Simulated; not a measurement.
# AlBH (doublet): one geometry, many settings at a displaced geometry (v2), part 2 of 2

Gaussian basis; the settings change from run to run. Earlier steps stand in the parts before.

**7. CCSD on ROHF/def2-mTZVP**

File in.yaml:

```yaml
crystal:
  periodic: [false, false, false]
  atoms:
    - {symbol: B, position_ang: [0.084376, -0.086757, 0.309334]}
    - {symbol: Al, position_ang: [-0.080498, -0.019752, -1.798447]}
    - {symbol: H, position_ang: [-0.003878, 0.106508, 1.489113]}
basis:
  gaussian: {orbitals: def2-mTZVP}
magnetization: {spin_polarized: false, initial_magnetization: 1}
correlation: {method: ccsd, electrons: outside_noble_gas}
accuracy: high
output: {forces: true}
```

Started as:

```console
$ dft run in.yaml --threads 1 --pin off --events-out ev --progress --plain --max-ram 2393MiB
```

Output:

```text
Functional definition: HF
  name "HF"
  cite "Fock, Z. Phys. 61, 126 (1930) doi:10.1007/BF01340294"
  parent pbe
  exchange = exact_x
  correlation = 0
771 factors; integrals over basis functions are off by at most 3.3e-9 eV
mean field evaluation 1: about -7266.3887 eV, gradient 9.1e0 eV
mean field evaluation 2: about -7266.4177 eV, gradient 9.2e0 eV
mean field evaluation 4: about -7267.1670 eV, gradient 1.1e0 eV
mean field evaluation 8: about -7267.1873 eV, gradient 2.3e-1 eV
mean field evaluation 16: about -7267.1890 eV, gradient 2.7e-8 eV
mean field evaluation 32: about -7267.2077 eV, gradient 1.0e-3 eV
mean field evaluation 64: about -7267.1890 eV, gradient 4.4e-8 eV
mean field evaluation 96: about -7267.1890 eV, gradient 1.1e-6 eV
mean field evaluation 128: about -7267.2073 eV, gradient 3.2e-2 eV
mean field evaluation 160: about -7266.6775 eV, gradient 1.0e1 eV
mean field evaluation 192: about -7262.6011 eV, gradient 1.1e1 eV
mean field evaluation 224: about -7262.6228 eV, gradient 9.3e-2 eV
mean field evaluation 256: about -7263.3889 eV, gradient 6.6e-2 eV
mean field evaluation 288: about -7258.8749 eV, gradient 8.5e0 eV
mean field evaluation 320: about -7267.0589 eV, gradient 3.3e0 eV
mean field evaluation 352: about -7265.3156 eV, gradient 8.0e0 eV
mean field evaluation 384: about -7263.6489 eV, gradient 5.0e0 eV
mean field evaluation 416: about -7262.6306 eV, gradient 4.0e-2 eV
mean field evaluation 448: about -7263.5114 eV, gradient 1.5e1 eV
mean field evaluation 480: about -7265.3160 eV, gradient 1.6e0 eV
mean field evaluation 512: about -7263.4230 eV, gradient 2.9e0 eV
mean field evaluation 544: about -7265.3938 eV, gradient 3.1e-1 eV
mean field evaluation 576: about -7262.6231 eV, gradient 2.8e-2 eV
mean field evaluation 608: about -7263.3888 eV, gradient 6.4e-4 eV
mean field -7267.20768504 eV, -267.0649565349 hartree, gradient 2.2e-8 eV, S^2 0.750000; 12 other end points of the search recorded, 0 dependent functions left out
mean field evaluation 640: about -7267.3648 eV, gradient 7.6e-2 eV
mean field evaluation 672: about -7267.3703 eV, gradient 2.6e-2 eV
mean field evaluation 704: about -7267.3687 eV, gradient 6.1e-2 eV
mean field evaluation 736: about -7267.3705 eV, gradient 1.6e-2 eV
mean field evaluation 768: about -7267.3704 eV, gradient 2.9e-2 eV
mean field evaluation 800: about -7267.3680 eV, gradient 2.3e-1 eV
mean field evaluation 832: about -7267.3603 eV, gradient 1.3e-1 eV
mean field evaluation 864: about -7267.3284 eV, gradient 9.9e-1 eV
determinant -7267.20768504 eV, -267.0649565349 hartree, with singles and doubles -7270.55440050 eV, -267.1879460595 hartree
determinant -7267.18898225 eV, -267.0642692202 hartree, with singles and doubles -7270.54961869 eV, -267.1877703315 hartree
determinant -7265.41324025 eV, -266.9990119051 hartree, with singles and doubles -7269.07670957 eV, -267.1336419197 hartree
determinant -7265.39510169 eV, -266.9983453256 hartree, with singles and doubles -7269.08144801 eV, -267.1338160542 hartree
determinant -7267.20768504 eV, -267.0649565349 hartree, with singles and doubles -7270.54110957 eV, -267.1874576268 hartree
determinant -7267.18898225 eV, -267.0642692202 hartree, with singles and doubles -7270.53575053 eV, -267.1872606858 hartree
6 core orbitals not correlated: weight in the atoms' cores, before any rotation towards them, 1.000 or more for the frozen orbitals, at most 0.000 for the correlated occupied ones
reference -7267.20768504 eV, -267.0649565349 hartree; 4, 3 occupied and 34, 35 virtual orbitals, 771 factors
second order -2.48333504 eV of doubles, -0.03598810 eV of singles
cycle   1  -3.33342336 eV  change    1.2e-6 eV  update   3.2e-6
cycle   2  -3.33342263 eV  change    7.3e-7 eV  update   2.5e-6
cycle   3  -3.33342287 eV  change   -2.3e-7 eV  update   1.3e-6
cycle   4  -3.33342341 eV  change   -5.4e-7 eV  update   7.2e-7
cycle   5  -3.33342343 eV  change   -2.1e-8 eV  update   3.6e-7
cycle   6  -3.33342335 eV  change    7.4e-8 eV  update   2.1e-7
cycle   7  -3.33342334 eV  change    1.8e-8 eV  update   1.1e-7
cycle   8  -3.33342332 eV  change    1.6e-8 eV  update   8.3e-8
cycle   9  -3.33342332 eV  change    4.8e-9 eV  update   6.5e-8
cycle  10  -3.33342332 eV  change   -8.7e-9 eV  update   4.9e-8
cycle  11  -3.33342333 eV  change   -1.8e-9 eV  update   3.9e-8
cycle  12  -3.33342333 eV  change   -8.0e-9 eV  update   2.8e-8
cycle  13  -3.33342328 eV  change    5.4e-8 eV  update   1.2e-7
cycle  14  -3.33342327 eV  change    1.4e-8 eV  update   5.6e-8
cycle  15  -3.33342326 eV  change    9.1e-9 eV  update   2.5e-8
cycle  16  -3.33342325 eV  change    6.2e-9 eV  update   1.3e-8
cycle  17  -3.33342325 eV  change    2.9e-9 eV  update   7.0e-9
cycle  18  -3.33342325 eV  change    1.8e-9 eV  update   4.0e-9
cycle  19  -3.33342325 eV  change   1.8e-10 eV  update   2.3e-9
cycle  20  -3.33342324 eV  change   3.6e-10 eV  update   1.5e-9
cycle  21  -3.33342325 eV  change  -1.0e-10 eV  update  8.2e-10
the calculation of the forces begins
Total energy: -7270.54110828 eV, -267.1874575797 hartree
Atom 0 at     0.084376    -0.086757     0.309334 Å, force     0.021735     0.014363     0.618008 eV/Å
Atom 1 at    -0.080498    -0.019752    -1.798447 Å, force    -0.035611     0.012687    -0.481434 eV/Å
Atom 2 at    -0.003878     0.106508     1.489113 Å, force     0.013875    -0.027050    -0.136574 eV/Å
Dipole moment:    -0.020058     0.033491     0.115142 e Å
```

Run time: 10 s. Hardware: 1 thread of Intel Xeon at 2.60GHz, shared host.

From the report: correlation -3.3334 eV; T1 0.027; largest double amplitude 0.06.

**8. The runs in one table**

Where basis and cores are those of an earlier UCCSDT(Q)/cc-pVDZ run (-7271.0695 eV), and the records show the same count of frozen orbitals and kind of state, the miss against it is given; a blank cell means that this couldn't be shown. † marks a result that the program doubts.

| level | correlated | functions | energy (eV) | from UCCSDT(Q) (meV) | time |
| --- | --- | --- | --- | --- | --- |
| MP2 on UHF/STO-3G | outside noble gas | 15 | -7178.7002 |  | 0.21 s |
| MP2 on ROHF/cc-pVDZ | valence | 37 | -7269.9794 | 1090.1 | 1.1 s |
| CCSD on ROHF/cc-pVDZ | valence | 37 | -7270.9287 | 140.8 | 4.5 s |
| CCSDT on UHF/6-31G | outside noble gas | 24 | -7268.6755 |  | 7.5 s |
| NEVPT4(SD)(1,3)/cc-pVDZ † | valence | 37 | -7270.9023 |  | 1.1 s |
| CCSD on ROHF/def2-mTZVP | outside noble gas | 44 | -7270.5411 |  | 10 s |

**9. Outcome**

What follows sums up all 2 parts.

| quantity | value |
| --- | --- |
| runs | 6 |
| quickest | MP2 on UHF/STO-3G, 0.21 s |
| slowest | CCSD on ROHF/def2-mTZVP, 10 s |

**Reading.** Total energies in different bases, with other cores or another treatment of relativity can't be set against each other. CCSD on ROHF/def2-mTZVP took 48 times as long as MP2 on UHF/STO-3G; the jobs differ in more than the method. Among the correlated runs with a miss given, it spans +141 to +1090 meV.
